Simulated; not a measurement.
# AlBH (doublet): trial inputs and their diagnosis at angle B1–Al2–H3 = 119.5°

2 inputs are run for AlBH (doublet) as typed; the log has to tell whether the result can be used and what must change.

The runs use an electronic-structure code, Gaussian basis; the settings change from run to run.

### 1 The geometry

The geometry derives from a PBE0/def2-TZVP stationary point (not a proven minimum). One angle is set to the value named; bond lengths are kept.

3 atoms, charge 0, spin multiplicity 2.

Atoms are counted from 1 here; the program's logs count them from 0.

Bond lengths: B1–Al2 2.077 Å, Al2–H3 1.601 Å. Angles: B1–Al2–H3 119.5°.

### 2 Input 1

in.yaml

```yaml
crystal:
  periodic: [false, false, false]
  atoms:
    - {symbol: B, position_ang: [0.000000, -0.208413, 1.504586]}
    - {symbol: Al, position_ang: [0.000000, 0.125470, -0.545055]}
    - {symbol: H, position_ang: [0.000000, -1.123299, -1.547373]}
basis:
  gaussian: {orbitals: 6-31G}
magnetization: {spin_polarized: false, initial_magnetization: 1}
correlation: {active_space: {ras: {orbitals: [3, 1, 14], electrons: 8, max_holes: 2, max_particles: 2}, fixed_orbitals: true}}
```

Started as:

```
> dft run in.yaml --threads 1 --pin off --events-out ev --progress --plain --max-ram 2393MiB
```

Log:

```text
Functional definition: HF
  name "HF"
  cite "Fock, Z. Phys. 61, 126 (1930) doi:10.1007/BF01340294"
  parent pbe
  exchange = exact_x
  correlation = 0
296 factors; integrals over basis functions are off by at most 1.5e-4 eV
mean field evaluation 1: about -7262.7321 eV, gradient 9.0e0 eV
mean field evaluation 2: about -7262.7514 eV, gradient 9.0e0 eV
mean field evaluation 4: about -7263.6538 eV, gradient 1.6e0 eV
mean field evaluation 8: about -7263.6999 eV, gradient 3.5e-1 eV
mean field evaluation 16: about -7263.7114 eV, gradient 1.6e-5 eV
mean field evaluation 32: about -7263.9975 eV, gradient 4.2e-4 eV
mean field evaluation 64: about -7263.7045 eV, gradient 5.4e-1 eV
mean field evaluation 96: about -7263.9974 eV, gradient 3.0e-2 eV
mean field evaluation 128: about -7263.7011 eV, gradient 4.1e-1 eV
mean field evaluation 160: about -7263.7003 eV, gradient 3.5e-1 eV
mean field -7263.99748526 eV, -266.9469838691 hartree, gradient 1.5e-6 eV, S^2 0.750000; 13 other end points of the search recorded, 0 dependent functions left out
reference -7263.99748526 eV, -266.9469838691 hartree; 10, 9 occupied and 14, 15 virtual orbitals, 296 factors
Error: 8 electrons in 18 orbitals form no window around the highest filled level of the reference
```

Run time: 0.39 s. Hardware: 1 thread of Arm Neoverse V2, shared host.

**Diagnosis.** The run stopped with an error. The electron count of the restricted space is wrong. To mend it, count the correlated electrons again.

### 3 Input 2

in.yaml

```yaml
crystal:
  periodic: [false, false, false]
  atoms:
    - {symbol: B, position_ang: [0.000000, -0.208413, 1.504586]}
    - {symbol: Al, position_ang: [0.000000, 0.125470, -0.545055]}
    - {symbol: H, position_ang: [0.000000, -1.123299, -1.547373]}
basis:
  gaussian: {orbitals: 6-31G}
magnetization: {spin_polarized: false, initial_magnetization: 1}
hamiltonian: {xc: pbe0}
correlation: {active_space: {window: {electrons: 3, orbitals: 3}}}
```

Launched as before.

Log:

```text
Error: invalid value for `correlation.active_space`: it starts from restricted Hartree–Fock orbitals; set hamiltonian.xc: hf without magnetization.spin_polarized
```

Run time: 0.03 s. Hardware: 1 thread of Arm Neoverse V2, shared host.

Diagnosis: The run was refused. An active space is asked on a functional's orbitals. Cure: start from Hartree-Fock.

### 4 Summary

```
input              level                ended                                                cause    time
    1         CISD/6-31G  stopped by an error  the electron count of the restricted space is wrong  0.39 s
    2  CASSCF(3,3)/6-31G              refused  an active space is asked on a functional's orbitals  0.03 s
```

1 stopped by an error, 1 refused.
